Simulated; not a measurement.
# SiH3O (doublet): wB97M-V, B2PLYP over a scan of the distance Si1–O2, cc-pVDZ, part 2 of 3

Gaussian basis; cc-pVDZ, all electrons in the functionals, frozen cores in the correlation of double hybrids and RPA. The steps go on from the part before.

### 9 wB97M-V, 3.000 Å

The input, in.yaml:

```yaml
crystal:
  periodic: [false, false, false]
  atoms:
    - {symbol: Si, position_ang: [0.011212, -0.000001, 0.988694]}
    - {symbol: O, position_ang: [-0.035884, 0.000003, -2.010936]}
    - {symbol: H, position_ang: [1.483421, -0.000114, 1.239100]}
    - {symbol: H, position_ang: [-0.613029, 1.217949, 1.565990]}
    - {symbol: H, position_ang: [-0.613217, -1.217855, 1.565990]}
basis:
  gaussian: {orbitals: cc-pVDZ}
magnetization: {spin_polarized: true, initial_magnetization: 1}
hamiltonian: {xc: {name: wB97M-V}}
output: {forces: true, orbitals: {seedname: orbitals}}
```

The run is started by

```sh
> dft run in.yaml --threads 1 --pin off --events-out ev --progress --plain --max-ram 2393MiB
```

The log of the run:

```text
Functional definition: wB97M-V
  name "wB97M-V"
  cite "Mardirossian & Head-Gordon, J. Chem. Phys. 144, 214110 (2016) doi:10.1063/1.4952647"
  cite "Becke, J. Chem. Phys. 107, 8554 (1997) doi:10.1063/1.475007"
  cite "Vydrov & Van Voorhis, J. Chem. Phys. 133, 244103 (2010) doi:10.1063/1.3521275"
  # Of w^i u^j: cxij and so on, Table III.
  parameter omega = 0.3/bohr
  parameter cx = 0.15
  parameter cx01 = 1.007
  parameter cx10 = 0.259
  parameter css00 = 0.443
  parameter css04 = -1.437
  parameter css10 = -4.535
  parameter css20 = -3.390
  parameter css43 = 4.278
  parameter cos00 = 1.000
  parameter cos10 = 1.358
  parameter cos20 = 2.924
  parameter cos21 = -8.812
  parameter cos60 = -1.390
  parameter cos61 = 9.142
  parameter b = 6.0
  parameter c = 0.01
  gx(w, u) = 1 - cx + cx01*u + cx10*w
  gss(w, u) = css00 + css04*u^4 + css10*w + css20*w^2 + css43*w^4*u^3
  gos(w, u) = cos00 + cos10*w + (cos20 + cos21*u)*w^2 + (cos60 + cos61*u)*w^6
  exchange = spin_sum(e_x_unif_sr(omega)*gx(b97_w, b97_u_x)) + cx*exact_x_sr(omega) + exact_x_lr(omega)
  correlation = spin_sum(e_c_pw_mod_same_spin*gss(b97_w, b97_u_same))
      + integral(e_c_pw_mod_opposite_spin*gos(b97_w_opposite, b97_u_opposite)) + vv10(b, c)
442 factors; integrals over basis functions are off by at most 1.2e-3 eV
148 factors; integrals over basis functions are off by at most 3.9e-5 eV
mean field evaluation 1: about -9961.2765 eV, gradient 2.6e1 eV
mean field evaluation 2: about -9944.0177 eV, gradient 6.2e1 eV
mean field evaluation 4: about -9965.6815 eV, gradient 3.1e0 eV
mean field evaluation 8: about -9965.5267 eV, gradient 2.7e0 eV
mean field evaluation 16: about -9966.2474 eV, gradient 1.0e-5 eV
mean field evaluation 32: about -9965.9577 eV, gradient 7.6e0 eV
mean field evaluation 64: about -9965.6174 eV, gradient 2.8e-5 eV
mean field -9966.24736250 eV, -366.2528352066 hartree, gradient 1.9e-9 eV, S^2 1.410106; 4 other end points of the search recorded, 0 dependent functions left out
the calculation of the forces begins
reference -9966.24739643 eV, -366.2528364537 hartree; 13, 12 occupied and 34, 35 virtual orbitals, 442 factors
Total energy: -9966.24739643 eV, -366.2528364537 hartree
Atom 0 at     0.011212    -0.000001     0.988694 Å, force     0.243139    -0.000019    -0.748231 eV/Å
Atom 1 at    -0.035884     0.000003    -2.010936 Å, force    -0.013924     0.000001     1.278024 eV/Å
Atom 2 at     1.483421    -0.000114     1.239100 Å, force    -0.081805     0.000006    -0.159498 eV/Å
Atom 3 at    -0.613029     1.217949     1.565990 Å, force    -0.073698     0.096900    -0.185147 eV/Å
Atom 4 at    -0.613217    -1.217855     1.565990 Å, force    -0.073713    -0.096888    -0.185147 eV/Å
Dipole moment:    -0.006506     0.000000     0.413308 e Å
```

Run time: 55 s. Hardware: 1 thread of Arm Neoverse V1, shared host.

From the report: ⟨S²⟩ of the determinant 1.410 (pure doublet: 0.75). The determinant is far from a pure spin state, so its energy mixes those of several spin states (harmless only where they are near-degenerate, as at dissociation).

From 1.657 Å: +3.890 eV.

### 10 wB97M-V, 3.710 Å

The input, in.yaml:

```yaml
crystal:
  periodic: [false, false, false]
  atoms:
    - {symbol: Si, position_ang: [0.014998, -0.000001, 1.229800]}
    - {symbol: O, position_ang: [-0.043244, 0.000003, -2.479743]}
    - {symbol: H, position_ang: [1.487207, -0.000115, 1.480206]}
    - {symbol: H, position_ang: [-0.609243, 1.217949, 1.807096]}
    - {symbol: H, position_ang: [-0.609431, -1.217855, 1.807096]}
basis:
  gaussian: {orbitals: cc-pVDZ}
magnetization: {spin_polarized: true, initial_magnetization: 1}
hamiltonian: {xc: {name: wB97M-V}}
output: {forces: true, orbitals: {seedname: orbitals}}
```

Same command.

The log of the run:

```text
Functional definition: wB97M-V
  name "wB97M-V"
  cite "Mardirossian & Head-Gordon, J. Chem. Phys. 144, 214110 (2016) doi:10.1063/1.4952647"
  cite "Becke, J. Chem. Phys. 107, 8554 (1997) doi:10.1063/1.475007"
  cite "Vydrov & Van Voorhis, J. Chem. Phys. 133, 244103 (2010) doi:10.1063/1.3521275"
  # Of w^i u^j: cxij and so on, Table III.
  parameter omega = 0.3/bohr
  parameter cx = 0.15
  parameter cx01 = 1.007
  parameter cx10 = 0.259
  parameter css00 = 0.443
  parameter css04 = -1.437
  parameter css10 = -4.535
  parameter css20 = -3.390
  parameter css43 = 4.278
  parameter cos00 = 1.000
  parameter cos10 = 1.358
  parameter cos20 = 2.924
  parameter cos21 = -8.812
  parameter cos60 = -1.390
  parameter cos61 = 9.142
  parameter b = 6.0
  parameter c = 0.01
  gx(w, u) = 1 - cx + cx01*u + cx10*w
  gss(w, u) = css00 + css04*u^4 + css10*w + css20*w^2 + css43*w^4*u^3
  gos(w, u) = cos00 + cos10*w + (cos20 + cos21*u)*w^2 + (cos60 + cos61*u)*w^6
  exchange = spin_sum(e_x_unif_sr(omega)*gx(b97_w, b97_u_x)) + cx*exact_x_sr(omega) + exact_x_lr(omega)
  correlation = spin_sum(e_c_pw_mod_same_spin*gss(b97_w, b97_u_same))
      + integral(e_c_pw_mod_opposite_spin*gos(b97_w_opposite, b97_u_opposite)) + vv10(b, c)
441 factors; integrals over basis functions are off by at most 1.2e-3 eV
148 factors; integrals over basis functions are off by at most 7.5e-5 eV
mean field evaluation 1: about -9958.1883 eV, gradient 2.8e1 eV
mean field evaluation 2: about -9822.0377 eV, gradient 1.1e2 eV
mean field evaluation 4: about -9963.0067 eV, gradient 1.6e1 eV
mean field evaluation 8: about -9963.6652 eV, gradient 7.9e0 eV
mean field evaluation 16: about -9965.7933 eV, gradient 1.4e-5 eV
mean field evaluation 32: about -9965.3538 eV, gradient 6.8e0 eV
mean field evaluation 64: about -9964.9238 eV, gradient 1.3e-1 eV
mean field -9965.79329257 eV, -366.2361484448 hartree, gradient 8.1e-11 eV, S^2 1.700707; 4 other end points of the search recorded, 0 dependent functions left out
the calculation of the forces begins
reference -9965.79332682 eV, -366.2361497032 hartree; 13, 12 occupied and 34, 35 virtual orbitals, 441 factors
Total energy: -9965.79332682 eV, -366.2361497032 hartree
Atom 0 at     0.014998    -0.000001     1.229800 Å, force     0.146860    -0.000011    -0.098728 eV/Å
Atom 1 at    -0.043244     0.000003    -2.479743 Å, force     0.000214    -0.000000     0.248451 eV/Å
Atom 2 at     1.487207    -0.000115     1.480206 Å, force    -0.017078     0.000001    -0.075897 eV/Å
Atom 3 at    -0.609243     1.217949     1.807096 Å, force    -0.064988     0.121637    -0.036913 eV/Å
Atom 4 at    -0.609431    -1.217855     1.807096 Å, force    -0.065007    -0.121627    -0.036913 eV/Å
Dipole moment:    -0.006410     0.000000     0.069187 e Å
```

Wall time 55 s (1 thread of Arm Neoverse V1, shared host).

From the report: ⟨S²⟩ of the determinant 1.701 (pure doublet: 0.75). The determinant is far from a pure spin state, so its energy mixes those of several spin states (harmless only where they are near-degenerate, as at dissociation).

From 1.657 Å: +4.344 eV.

### 11 wB97M-V, 4.466 Å

The input, in.yaml:

```yaml
crystal:
  periodic: [false, false, false]
  atoms:
    - {symbol: Si, position_ang: [0.019028, -0.000001, 1.486527]}
    - {symbol: O, position_ang: [-0.051081, 0.000004, -2.978923]}
    - {symbol: H, position_ang: [1.491237, -0.000115, 1.736933]}
    - {symbol: H, position_ang: [-0.605213, 1.217949, 2.063823]}
    - {symbol: H, position_ang: [-0.605401, -1.217855, 2.063823]}
basis:
  gaussian: {orbitals: cc-pVDZ}
magnetization: {spin_polarized: true, initial_magnetization: 1}
hamiltonian: {xc: {name: wB97M-V}}
output: {forces: true, orbitals: {seedname: orbitals}}
```

The command is unchanged.

The log of the run:

```text
Functional definition: wB97M-V
  name "wB97M-V"
  cite "Mardirossian & Head-Gordon, J. Chem. Phys. 144, 214110 (2016) doi:10.1063/1.4952647"
  cite "Becke, J. Chem. Phys. 107, 8554 (1997) doi:10.1063/1.475007"
  cite "Vydrov & Van Voorhis, J. Chem. Phys. 133, 244103 (2010) doi:10.1063/1.3521275"
  # Of w^i u^j: cxij and so on, Table III.
  parameter omega = 0.3/bohr
  parameter cx = 0.15
  parameter cx01 = 1.007
  parameter cx10 = 0.259
  parameter css00 = 0.443
  parameter css04 = -1.437
  parameter css10 = -4.535
  parameter css20 = -3.390
  parameter css43 = 4.278
  parameter cos00 = 1.000
  parameter cos10 = 1.358
  parameter cos20 = 2.924
  parameter cos21 = -8.812
  parameter cos60 = -1.390
  parameter cos61 = 9.142
  parameter b = 6.0
  parameter c = 0.01
  gx(w, u) = 1 - cx + cx01*u + cx10*w
  gss(w, u) = css00 + css04*u^4 + css10*w + css20*w^2 + css43*w^4*u^3
  gos(w, u) = cos00 + cos10*w + (cos20 + cos21*u)*w^2 + (cos60 + cos61*u)*w^6
  exchange = spin_sum(e_x_unif_sr(omega)*gx(b97_w, b97_u_x)) + cx*exact_x_sr(omega) + exact_x_lr(omega)
  correlation = spin_sum(e_c_pw_mod_same_spin*gss(b97_w, b97_u_same))
      + integral(e_c_pw_mod_opposite_spin*gos(b97_w_opposite, b97_u_opposite)) + vv10(b, c)
439 factors; integrals over basis functions are off by at most 1.2e-3 eV
148 factors; integrals over basis functions are off by at most 1.0e-4 eV
mean field evaluation 1: about -9956.7673 eV, gradient 2.8e1 eV
mean field evaluation 2: about -9757.5548 eV, gradient 7.9e1 eV
mean field evaluation 4: about -9958.4369 eV, gradient 2.0e1 eV
mean field evaluation 8: about -9958.4607 eV, gradient 2.0e1 eV
mean field evaluation 16: about -9965.7085 eV, gradient 2.1e-4 eV
mean field evaluation 32: about -9965.3603 eV, gradient 5.9e0 eV
mean field evaluation 64: about -9964.8006 eV, gradient 2.0e-2 eV
mean field -9965.70850136 eV, -366.2330324250 hartree, gradient 4.0e-10 eV, S^2 1.748075; 4 other end points of the search recorded, 0 dependent functions left out
the calculation of the forces begins
reference -9965.70853620 eV, -366.2330337055 hartree; 13, 12 occupied and 34, 35 virtual orbitals, 439 factors
Total energy: -9965.70853620 eV, -366.2330337055 hartree
Atom 0 at     0.019028    -0.000001     1.486527 Å, force     0.129332    -0.000010     0.004432 eV/Å
Atom 1 at    -0.051081     0.000004    -2.978923 Å, force     0.000485    -0.000000     0.040791 eV/Å
Atom 2 at     1.491237    -0.000115     1.736933 Å, force    -0.006435     0.000000    -0.047878 eV/Å
Atom 3 at    -0.605213     1.217949     2.063823 Å, force    -0.061681     0.124726     0.001327 eV/Å
Atom 4 at    -0.605401    -1.217855     2.063823 Å, force    -0.061701    -0.124716     0.001327 eV/Å
Dipole moment:    -0.007085     0.000001    -0.021721 e Å
```

It took 75 s on 1 thread of Arm Neoverse V1, shared host.

From the report: ⟨S²⟩ of the determinant 1.748 (pure doublet: 0.75). The determinant is far from a pure spin state, so its energy mixes those of several spin states (harmless only where they are near-degenerate, as at dissociation).

From 1.657 Å: +4.429 eV.

### 12 wB97M-V, 5.526 Å

The input, in.yaml:

```yaml
crystal:
  periodic: [false, false, false]
  atoms:
    - {symbol: Si, position_ang: [0.024680, -0.000002, 1.846487]}
    - {symbol: O, position_ang: [-0.062070, 0.000005, -3.678832]}
    - {symbol: H, position_ang: [1.496889, -0.000116, 2.096893]}
    - {symbol: H, position_ang: [-0.599561, 1.217948, 2.423783]}
    - {symbol: H, position_ang: [-0.599749, -1.217856, 2.423783]}
basis:
  gaussian: {orbitals: cc-pVDZ}
magnetization: {spin_polarized: true, initial_magnetization: 1}
hamiltonian: {xc: {name: wB97M-V}}
output: {orbitals: {seedname: orbitals}}
```

The command is unchanged.

The log of the run, shortened:

```text
Functional definition: wB97M-V
  name "wB97M-V"
  cite "Mardirossian & Head-Gordon, J. Chem. Phys. 144, 214110 (2016) doi:10.1063/1.4952647"
  cite "Becke, J. Chem. Phys. 107, 8554 (1997) doi:10.1063/1.475007"
  cite "Vydrov & Van Voorhis, J. Chem. Phys. 133, 244103 (2010) doi:10.1063/1.3521275"
  # Of w^i u^j: cxij and so on, Table III.
[...]
  gx(w, u) = 1 - cx + cx01*u + cx10*w
[...]
438 factors; integrals over basis functions are off by at most 1.2e-3 eV
148 factors; integrals over basis functions are off by at most 1.3e-4 eV
[...]
mean field -9965.69143044 eV, -366.2324050804 hartree, gradient 9.2e-6 eV, S^2 1.753006; 4 other end points of the search recorded, 0 dependent functions left out
reference -9965.69146612 eV, -366.2324063917 hartree; 13, 12 occupied and 34, 35 virtual orbitals, 438 factors
Total energy: -9965.69146612 eV, -366.2324063917 hartree
```

Wall time 87 s (1 thread of Arm Neoverse V1, shared host).

From the report: ⟨S²⟩ of the determinant 1.753 (pure doublet: 0.75). The determinant is far from a pure spin state, so its energy mixes those of several spin states (harmless only where they are near-degenerate, as at dissociation).

From 1.657 Å: +4.446 eV.

### 13 B2PLYP, 1.341 Å

The input, in.yaml:

```yaml
crystal:
  periodic: [false, false, false]
  atoms:
    - {symbol: Si, position_ang: [0.002367, 0.000000, 0.425322]}
    - {symbol: O, position_ang: [-0.018685, 0.000001, -0.915512]}
    - {symbol: H, position_ang: [1.474576, -0.000114, 0.675728]}
    - {symbol: H, position_ang: [-0.621874, 1.217950, 1.002618]}
    - {symbol: H, position_ang: [-0.622062, -1.217854, 1.002618]}
basis:
  gaussian: {orbitals: cc-pVDZ}
magnetization: {spin_polarized: true, initial_magnetization: 1}
hamiltonian: {xc: {name: B2PLYP}}
correlation: {electrons: outside_noble_gas}
```

Same command.

The log of the run, shortened:

```text
Functional definition: B2PLYP
  name "B2PLYP"
  cite "Grimme, J. Chem. Phys. 124, 034108 (2006) doi:10.1063/1.2148954"
  cite "Becke, Phys. Rev. A 38, 3098 (1988) doi:10.1103/PhysRevA.38.3098"
  cite "Lee, Yang & Parr, Phys. Rev. B 37, 785 (1988) doi:10.1103/PhysRevB.37.785"
[...]
441 factors; integrals over basis functions are off by at most 9.3e-4 eV
[...]
mean field -9960.79352669 eV, -366.0524104377 hartree, gradient 6.8e-6 eV, S^2 0.762822; 5 other end points of the search recorded, 0 dependent functions left out
6 core orbitals not correlated: weight in the atoms' cores, before any rotation towards them, 1.000 or more for the frozen orbitals, at most 0.000 for the correlated occupied ones
reference -9960.79365285 eV, -366.0524150737 hartree; 7, 6 occupied and 34, 35 virtual orbitals, 441 factors
second order -8.47219936 eV of doubles, -0.00000000 eV of singles
Total energy: -9963.08114667 eV, -366.1364789213 hartree
```

It took 4.3 s on 1 thread of Arm Neoverse V1, shared host.

From the report: ⟨S²⟩ of the determinant 0.763 (pure doublet: 0.75).

### 14 B2PLYP, 1.507 Å

The input, in.yaml:

```yaml
crystal:
  periodic: [false, false, false]
  atoms:
    - {symbol: Si, position_ang: [0.003252, 0.000000, 0.481694]}
    - {symbol: O, position_ang: [-0.020406, 0.000002, -1.025121]}
    - {symbol: H, position_ang: [1.475461, -0.000114, 0.732100]}
    - {symbol: H, position_ang: [-0.620989, 1.217950, 1.058990]}
    - {symbol: H, position_ang: [-0.621177, -1.217854, 1.058990]}
basis:
  gaussian: {orbitals: cc-pVDZ}
magnetization: {spin_polarized: true, initial_magnetization: 1}
hamiltonian: {xc: {name: B2PLYP}}
correlation: {electrons: outside_noble_gas}
```

Same command.

The log of the run, shortened:

```text
Functional definition: B2PLYP
  name "B2PLYP"
  cite "Grimme, J. Chem. Phys. 124, 034108 (2006) doi:10.1063/1.2148954"
  cite "Becke, Phys. Rev. A 38, 3098 (1988) doi:10.1103/PhysRevA.38.3098"
  cite "Lee, Yang & Parr, Phys. Rev. B 37, 785 (1988) doi:10.1103/PhysRevB.37.785"
[...]
438 factors; integrals over basis functions are off by at most 1.0e-3 eV
[...]
mean field -9963.41433648 eV, -366.1487234210 hartree, gradient 1.7e-6 eV, S^2 0.757434; 2 other end points of the search recorded, 0 dependent functions left out
6 core orbitals not correlated: weight in the atoms' cores, before any rotation towards them, 1.000 or more for the frozen orbitals, at most 0.000 for the correlated occupied ones
reference -9963.41446226 eV, -366.1487280430 hartree; 7, 6 occupied and 34, 35 virtual orbitals, 438 factors
second order -8.23251718 eV of doubles, -0.00000000 eV of singles
Total energy: -9965.63724189 eV, -366.2304136880 hartree
```

Wall time 3 s (1 thread of Arm Neoverse V1, shared host).

From the report: ⟨S²⟩ of the determinant 0.757 (pure doublet: 0.75).

### 15 B2PLYP, 1.657 Å

The input, in.yaml:

```yaml
crystal:
  periodic: [false, false, false]
  atoms:
    - {symbol: Si, position_ang: [0.004053, 0.000000, 0.532729]}
    - {symbol: O, position_ang: [-0.021964, 0.000002, -1.124355]}
    - {symbol: H, position_ang: [1.476262, -0.000114, 0.783135]}
    - {symbol: H, position_ang: [-0.620188, 1.217950, 1.110025]}
    - {symbol: H, position_ang: [-0.620376, -1.217854, 1.110025]}
basis:
  gaussian: {orbitals: cc-pVDZ}
magnetization: {spin_polarized: true, initial_magnetization: 1}
hamiltonian: {xc: {name: B2PLYP}}
correlation: {electrons: outside_noble_gas}
```

Launched as before.

The log of the run, shortened:

```text
Functional definition: B2PLYP
  name "B2PLYP"
  cite "Grimme, J. Chem. Phys. 124, 034108 (2006) doi:10.1063/1.2148954"
  cite "Becke, Phys. Rev. A 38, 3098 (1988) doi:10.1103/PhysRevA.38.3098"
  cite "Lee, Yang & Parr, Phys. Rev. B 37, 785 (1988) doi:10.1103/PhysRevB.37.785"
[...]
439 factors; integrals over basis functions are off by at most 1.1e-3 eV
[...]
mean field -9964.10336473 eV, -366.1740447421 hartree, gradient 1.8e-6 eV, S^2 0.754923; 2 other end points of the search recorded, 0 dependent functions left out
6 core orbitals not correlated: weight in the atoms' cores, before any rotation towards them, 1.000 or more for the frozen orbitals, at most 0.000 for the correlated occupied ones
reference -9964.10348988 eV, -366.1740493413 hartree; 7, 6 occupied and 34, 35 virtual orbitals, 439 factors
second order -8.18207355 eV of doubles, -0.00000000 eV of singles
Total energy: -9966.31264974 eV, -366.2552344687 hartree
```

It took 3.4 s on 1 thread of Arm Neoverse V1, shared host.

From the report: ⟨S²⟩ of the determinant 0.755 (pure doublet: 0.75).

### 16 B2PLYP, 1.792 Å

The input, in.yaml:

```yaml
crystal:
  periodic: [false, false, false]
  atoms:
    - {symbol: Si, position_ang: [0.004771, 0.000000, 0.578475]}
    - {symbol: O, position_ang: [-0.023360, 0.000002, -1.213304]}
    - {symbol: H, position_ang: [1.476980, -0.000114, 0.828881]}
    - {symbol: H, position_ang: [-0.619470, 1.217950, 1.155771]}
    - {symbol: H, position_ang: [-0.619658, -1.217854, 1.155771]}
basis:
  gaussian: {orbitals: cc-pVDZ}
magnetization: {spin_polarized: true, initial_magnetization: 1}
hamiltonian: {xc: {name: B2PLYP}}
correlation: {electrons: outside_noble_gas}
```

Launched as before.

The log of the run, shortened:

```text
Functional definition: B2PLYP
  name "B2PLYP"
  cite "Grimme, J. Chem. Phys. 124, 034108 (2006) doi:10.1063/1.2148954"
  cite "Becke, Phys. Rev. A 38, 3098 (1988) doi:10.1103/PhysRevA.38.3098"
  cite "Lee, Yang & Parr, Phys. Rev. B 37, 785 (1988) doi:10.1103/PhysRevB.37.785"
[...]
440 factors; integrals over basis functions are off by at most 1.1e-3 eV
[...]
mean field -9964.05439665 eV, -366.1722451982 hartree, gradient 7.1e-8 eV, S^2 0.754465; 2 other end points of the search recorded, 0 dependent functions left out
6 core orbitals not correlated: weight in the atoms' cores, before any rotation towards them, 1.000 or more for the frozen orbitals, at most 0.000 for the correlated occupied ones
reference -9964.05452130 eV, -366.1722497792 hartree; 7, 6 occupied and 34, 35 virtual orbitals, 440 factors
second order -8.22652342 eV of doubles, -0.00000000 eV of singles
Total energy: -9966.27568263 eV, -366.2538759523 hartree
```

Wall time 4.4 s (1 thread of Arm Neoverse V1, shared host).

From the report: ⟨S²⟩ of the determinant 0.754 (pure doublet: 0.75).

From 1.657 Å: +0.037 eV.

### 17 B2PLYP, 2.071 Å

The input, in.yaml:

```yaml
crystal:
  periodic: [false, false, false]
  atoms:
    - {symbol: Si, position_ang: [0.006259, 0.000000, 0.673220]}
    - {symbol: O, position_ang: [-0.026253, 0.000002, -1.397525]}
    - {symbol: H, position_ang: [1.478468, -0.000114, 0.923626]}
    - {symbol: H, position_ang: [-0.617982, 1.217950, 1.250516]}
    - {symbol: H, position_ang: [-0.618170, -1.217854, 1.250516]}
basis:
  gaussian: {orbitals: cc-pVDZ}
magnetization: {spin_polarized: true, initial_magnetization: 1}
hamiltonian: {xc: {name: B2PLYP}}
correlation: {electrons: outside_noble_gas}
```

The command is unchanged.

The log of the run, shortened:

```text
Functional definition: B2PLYP
  name "B2PLYP"
  cite "Grimme, J. Chem. Phys. 124, 034108 (2006) doi:10.1063/1.2148954"
  cite "Becke, Phys. Rev. A 38, 3098 (1988) doi:10.1103/PhysRevA.38.3098"
  cite "Lee, Yang & Parr, Phys. Rev. B 37, 785 (1988) doi:10.1103/PhysRevB.37.785"
[...]
440 factors; integrals over basis functions are off by at most 1.2e-3 eV
[...]
mean field -9963.13637328 eV, -366.1385084617 hartree, gradient 3.6e-6 eV, S^2 0.760199; 2 other end points of the search recorded, 0 dependent functions left out
6 core orbitals not correlated: weight in the atoms' cores, before any rotation towards them, 1.000 or more for the frozen orbitals, at most 0.000 for the correlated occupied ones
reference -9963.13649779 eV, -366.1385130373 hartree; 7, 6 occupied and 34, 35 virtual orbitals, 440 factors
second order -8.42909225 eV of doubles, -0.00000000 eV of singles
Total energy: -9965.41235270 eV, -366.2221491625 hartree
```

Run time: 3.5 s. Hardware: 1 thread of Arm Neoverse V1, shared host.

From the report: ⟨S²⟩ of the determinant 0.760 (pure doublet: 0.75).

From 1.657 Å: +0.900 eV.

(Continued in part 3 of 3.)
